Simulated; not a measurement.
# AlC (quartet): correlated methods under varied settings at distance Al1–C2 = 1.807 Å

Aim: run AlC (quartet) at one geometry under a spread of methods and options, and see what each costs and gives.

Computed with an electronic-structure code, Gaussian basis. Level: the settings change from run to run.

23 further runs of the same task are left out: 16 that didn't finish, 7 set aside as unsound or not needed.

### 1 The system

The geometry derives from a PBE0/def2-TZVP stationary point (not a proven minimum). One bond is set to the value named and the two fragments are kept rigid.

2 atoms, charge 0, spin multiplicity 4.

Atoms are counted from 1 here; the program's logs count them from 0.

Bond lengths: Al1–C2 1.807 Å.

### 2 MRCISD+Q(5,4)/cc-pVDZ

in.yaml

```yaml
crystal:
  periodic: [false, false, false]
  atoms:
    - {symbol: Al, position_ang: [0.000000, 0.000000, 0.000000]}
    - {symbol: C, position_ang: [0.000000, 0.000000, 1.807000]}
basis:
  gaussian: {orbitals: cc-pVDZ, fitting: {mean_field: def2-universal-jkfit}, point_charges: [{charge: 1.00, position_ang: [4.317, -0.489, 0.033]}]}
magnetization: {spin_polarized: false, initial_magnetization: 3}
correlation: {method: fic_mrcisd_q, electrons: outside_noble_gas, active_space: {window: {electrons: 5, orbitals: 4}, states: [{multiplicity: 4, weights: [1, 0.5, 1]}], root: 1}}
```

On the command line:

```console
> dft run in.yaml --threads 1 --pin off --events-out ev --progress --plain --max-ram 2393MiB
```

The program printed, cut to the lines that bear on the results:

```text
Functional definition: HF
  name "HF"
  cite "Fock, Z. Phys. 61, 126 (1930) doi:10.1007/BF01340294"
  parent pbe
[...]
203 factors; integrals over basis functions are off by at most 5.1e-2 eV
[...]
mean field -7609.37833247 eV, -279.6394958962 hartree, gradient 1.9e-6 eV, S^2 3.750000; 5 other end points of the search recorded, 0 dependent functions left out
reference -7609.37833247 eV, -279.6394958962 hartree; 11, 8 occupied and 21, 24 virtual orbitals, 203 factors
state -7608.43037012 eV, -279.6046589227 hartree
state -7606.40766460 eV, -279.5303258658 hartree
state -7606.30489026 eV, -279.5265489785 hartree
contracted CI cycle   1: correlation 0.00000000 eV, 0.0000000000 hartree, residual 1.40e1 eV
contracted CI cycle   2: correlation -4.01753143 eV, -0.1476415567 hartree, residual 3.22e0 eV
contracted CI cycle   3: correlation -4.27636911 eV, -0.1571536661 hartree, residual 8.97e-1 eV
contracted CI cycle   4: correlation -4.30455867 eV, -0.1581896135 hartree, residual 3.27e-1 eV
contracted CI cycle   5: correlation -4.30768587 eV, -0.1583045360 hartree, residual 1.14e-1 eV
contracted CI cycle   6: correlation -4.30802555 eV, -0.1583170190 hartree, residual 3.58e-2 eV
contracted CI cycle   7: correlation -4.30806241 eV, -0.1583183733 hartree, residual 1.26e-2 eV
contracted CI cycle   8: correlation -4.30806723 eV, -0.1583185506 hartree, residual 4.69e-3 eV
[...]
contracted CI cycle   9: correlation -4.26555874 eV, -0.1567563926 hartree, residual 3.91e-3 eV
contracted CI cycle  10: correlation -4.26555921 eV, -0.1567564098 hartree, residual 1.35e-3 eV
contracted CI cycle  11: correlation -4.26555927 eV, -0.1567564120 hartree, residual 4.82e-4 eV
state -7606.40766460 eV, -279.5303258658 hartree; corrected -7611.46488144 eV, -279.7161751568 hartree
contracted CI cycle   1: correlation 0.00000000 eV, 0.0000000000 hartree, residual 1.43e1 eV
contracted CI cycle   2: correlation -3.86328653 eV, -0.1419731613 hartree, residual 2.84e0 eV
contracted CI cycle   3: correlation -4.11167334 eV, -0.1511012083 hartree, residual 9.85e-1 eV
contracted CI cycle   4: correlation -4.15064935 eV, -0.1525335503 hartree, residual 4.32e-1 eV
contracted CI cycle   5: correlation -4.15717416 eV, -0.1527733327 hartree, residual 1.81e-1 eV
contracted CI cycle   6: correlation -4.15833566 eV, -0.1528160168 hartree, residual 7.74e-2 eV
contracted CI cycle   7: correlation -4.15853563 eV, -0.1528233658 hartree, residual 2.90e-2 eV
contracted CI cycle   8: correlation -4.15856302 eV, -0.1528243722 hartree, residual 1.02e-2 eV
contracted CI cycle   9: correlation -4.15856670 eV, -0.1528245073 hartree, residual 3.90e-3 eV
contracted CI cycle  10: correlation -4.15856718 eV, -0.1528245250 hartree, residual 1.41e-3 eV
contracted CI cycle  11: correlation -4.15856725 eV, -0.1528245275 hartree, residual 5.45e-4 eV
contracted CI cycle  12: correlation -4.15856726 eV, -0.1528245279 hartree, residual 1.98e-4 eV
state -7606.30489026 eV, -279.5265489785 hartree; corrected -7611.13638010 eV, -279.7041029553 hartree
Total energy: -7611.46488144 eV, -279.7161751568 hartree
```

Wall time 1.1 s (1 thread of Arm Neoverse N1, shared host).

From the report: 4 determinants; active occupations (of the averaged states) 1.40, 1.40, 1.20, 1.00.

### 3 MP2 on UHF/STO-3G

in.yaml

```yaml
crystal:
  periodic: [false, false, false]
  atoms:
    - {symbol: Al, position_ang: [0.000000, 0.000000, 0.000000]}
    - {symbol: C, position_ang: [0.000000, 0.000000, 1.807000]}
basis:
  gaussian: {orbitals: STO-3G}
magnetization: {spin_polarized: true, initial_magnetization: 3}
correlation: {method: mp2, electrons: all}
```

Launched as before.

The program printed:

```text
Functional definition: HF
  name "HF"
  cite "Fock, Z. Phys. 61, 126 (1930) doi:10.1007/BF01340294"
  parent pbe
  exchange = exact_x
  correlation = 0
156 factors; integrals over basis functions are off by at most 2.9e-5 eV
mean field evaluation 1: about -7514.5380 eV, gradient 1.1e1 eV
mean field evaluation 2: about -7514.5471 eV, gradient 1.1e1 eV
mean field evaluation 4: about -7516.2192 eV, gradient 2.3e0 eV
mean field evaluation 8: about -7516.4932 eV, gradient 5.2e-5 eV
mean field evaluation 16: about -7514.9033 eV, gradient 5.6e0 eV
mean field -7516.49314360 eV, -276.2260281652 hartree, gradient 3.3e-6 eV, S^2 3.753144; 3 other end points of the search recorded, 0 dependent functions left out
reference -7516.49314360 eV, -276.2260281652 hartree; 11, 8 occupied and 3, 6 virtual orbitals, 156 factors
second order -1.02554392 eV of doubles, -0.00000000 eV of singles
Total energy: -7517.51868751 eV, -276.2637162090 hartree
```

It took 0.12 s on 1 thread of Arm Neoverse N1, shared host.

From the report: ⟨S²⟩ of the determinant 3.753 (pure quartet: 3.75).

### 4 CCSDT(Q) on ROHF/STO-3G

in.yaml

```yaml
crystal:
  periodic: [false, false, false]
  atoms:
    - {symbol: Al, position_ang: [0.000000, 0.000000, 0.000000]}
    - {symbol: C, position_ang: [0.000000, 0.000000, 1.807000]}
basis:
  gaussian: {orbitals: STO-3G}
magnetization: {spin_polarized: false, initial_magnetization: 3}
correlation: {method: ccsdt_q, electrons: outside_noble_gas}
output: {forces: true}
```

Launched as before.

The program printed, cut to the lines that bear on the results:

```text
Functional definition: HF
  name "HF"
  cite "Fock, Z. Phys. 61, 126 (1930) doi:10.1007/BF01340294"
  parent pbe
[...]
224 factors; integrals over basis functions are off by at most 2.4e-8 eV
[...]
mean field -7516.46026714 eV, -276.2248199776 hartree, gradient 3.2e-6 eV, S^2 3.750000; 1 other end points of the search recorded, 0 dependent functions left out
6 core orbitals not correlated: weight in the atoms' cores, before any rotation towards them, 1.000 or more for the frozen orbitals, at most 0.000 for the correlated occupied ones
reference -7516.46026714 eV, -276.2248199776 hartree; 5, 2 occupied and 3, 6 virtual orbitals, 224 factors
second order -0.83677038 eV of doubles, -0.01914997 eV of singles
cycle   1  -1.13618156 eV  change   -2.8e-1 eV  update   6.9e-2
[...]
cycle  15  -1.49517411 eV  change    3.5e-7 eV  update   1.5e-7
perturbative correction -0.00267463 eV, -0.0000982907 hartree
[...]
Total energy: -7517.95811588 eV, -276.2798649035 hartree
Atom 0 at     0.000000     0.000000     0.000000 Å, force     0.000000     0.000000    -2.642101 eV/Å
Atom 1 at     0.000000     0.000000     1.807000 Å, force    -0.000000     0.000000     2.642101 eV/Å
Dipole moment:    -0.000000    -0.000000    -0.361766 e Å
```

Wall time 3.5 s (1 thread of Arm Neoverse N1, shared host).

From the report: correlation -1.4978 eV; T1 0.040; largest double amplitude 0.11.

### 5 BCCD(T) on ROHF/cc-pVDZ

in.yaml

```yaml
crystal:
  periodic: [false, false, false]
  atoms:
    - {symbol: Al, position_ang: [0.000000, 0.000000, 0.000000]}
    - {symbol: C, position_ang: [0.000000, 0.000000, 1.807000]}
basis:
  gaussian: {orbitals: cc-pVDZ}
magnetization: {spin_polarized: false, initial_magnetization: 3}
correlation: {method: bccd_t, electrons: all}
output: {forces: true}
```

Same command.

The program printed, cut to the lines that bear on the results:

```text
Functional definition: HF
  name "HF"
  cite "Fock, Z. Phys. 61, 126 (1930) doi:10.1007/BF01340294"
  parent pbe
[...]
315 factors; integrals over basis functions are off by at most 6.6e-4 eV
[...]
mean field -7609.33791787 eV, -279.6380106871 hartree, gradient 2.2e-6 eV, S^2 3.750000; 6 other end points of the search recorded, 0 dependent functions left out
[...]
determinant -7609.33791787 eV, -279.6380106871 hartree, with singles and doubles -7613.26900688 eV, -279.7824755438 hartree
determinant -7606.68084105 eV, -279.5403649150 hartree, with singles and doubles -7610.98745539 eV, -279.6986300730 hartree
reference -7609.33791787 eV, -279.6380106871 hartree; 11, 8 occupied and 21, 24 virtual orbitals, 315 factors
second order -3.00249647 eV of doubles, -0.03445327 eV of singles
cycle   1  -3.93301769 eV  change   -1.9e-3 eV  update   1.9e-2
[...]
cycle  12  -3.91576318 eV  change   -1.4e-6 eV  update   9.1e-7
perturbative correction -0.14445557 eV, -0.0053086442 hartree
[...]
Total energy: -7613.39813661 eV, -279.7872209739 hartree
Atom 0 at     0.000000     0.000000     0.000000 Å, force    -0.000000     0.000000    -3.589081 eV/Å
Atom 1 at     0.000000     0.000000     1.807000 Å, force     0.000000     0.000000     3.589082 eV/Å
Dipole moment:     0.000000     0.000000    -0.183631 e Å
```

Wall time 8.5 s (1 thread of Arm Neoverse N1, shared host).

From the report: correlation -4.0602 eV; largest double amplitude 0.09.

### 6 CCSDT(Q) on ROHF/cc-pVDZ

Changes to in.yaml since step 5:

```diff
@@ -8,3 +8,3 @@
 magnetization: {spin_polarized: false, initial_magnetization: 3}
-correlation: {method: bccd_t, electrons: all}
-output: {forces: true}
+correlation: {method: ccsdt_q, electrons: outside_noble_gas}
+accuracy: high
```

The command is unchanged.

The program printed, cut to the lines that bear on the results:

```text
Functional definition: HF
  name "HF"
  cite "Fock, Z. Phys. 61, 126 (1930) doi:10.1007/BF01340294"
  parent pbe
[...]
616 factors; integrals over basis functions are off by at most 2.8e-9 eV
[...]
mean field -7609.33797392 eV, -279.6380127471 hartree, gradient 1.6e-8 eV, S^2 3.750000; 6 other end points of the search recorded, 0 dependent functions left out
determinant -7609.33797392 eV, -279.6380127471 hartree, with singles and doubles -7613.09660777 eV, -279.7761399933 hartree
determinant -7606.68089710 eV, -279.5403669749 hartree, with singles and doubles -7610.82282407 eV, -279.6925799834 hartree
6 core orbitals not correlated: weight in the atoms' cores, before any rotation towards them, 1.000 or more for the frozen orbitals, at most 0.000 for the correlated occupied ones
reference -7609.33797392 eV, -279.6380127471 hartree; 5, 2 occupied and 21, 24 virtual orbitals, 616 factors
second order -2.81849558 eV of doubles, -0.03332647 eV of singles
cycle   1  -3.41507917 eV  change   -5.6e-1 eV  update   8.6e-2
[...]
cycle  30  -3.91876963 eV  change   2.4e-10 eV  update  3.4e-10
perturbative correction -0.00775450 eV, -0.0002849726 hartree
Total energy: -7613.26449805 eV, -279.7823098474 hartree
```

It took 8 s on 1 thread of Arm Neoverse N1, shared host.

From the report: correlation -3.9265 eV; T1 0.059; largest double amplitude 0.10.

### 7 All runs side by side

Where basis and cores are those of an earlier FCI/cc-pVDZ run (-7613.2648 eV), and the state is the same kind, the miss against it is given.

```csv
level,correlated,functions,energy (eV),from FCI (meV),time
"MRCISD+Q(5,4)/cc-pVDZ (excited root 1 of an average, beside a point charge)",outside noble gas,32,-7611.4649,,1.1 s
MP2 on UHF/STO-3G,all,14,-7517.5187,,0.12 s
CCSDT(Q) on ROHF/STO-3G,outside noble gas,14,-7517.9581,,3.5 s
BCCD(T) on ROHF/cc-pVDZ,all,32,-7613.3981,,8.5 s
CCSDT(Q) on ROHF/cc-pVDZ,outside noble gas,32,-7613.2645,0.3,8 s
```

### 8 Outcome

| quantity | value |
| --- | --- |
| runs | 5 |
| quickest | MP2 on UHF/STO-3G, 0.12 s |
| slowest | BCCD(T) on ROHF/cc-pVDZ, 8.5 s |

In words: Total energies in different bases, with other cores or another treatment of relativity can't be set against each other. BCCD(T) on ROHF/cc-pVDZ took 71 times as long as MP2 on UHF/STO-3G; the jobs differ in more than the method.
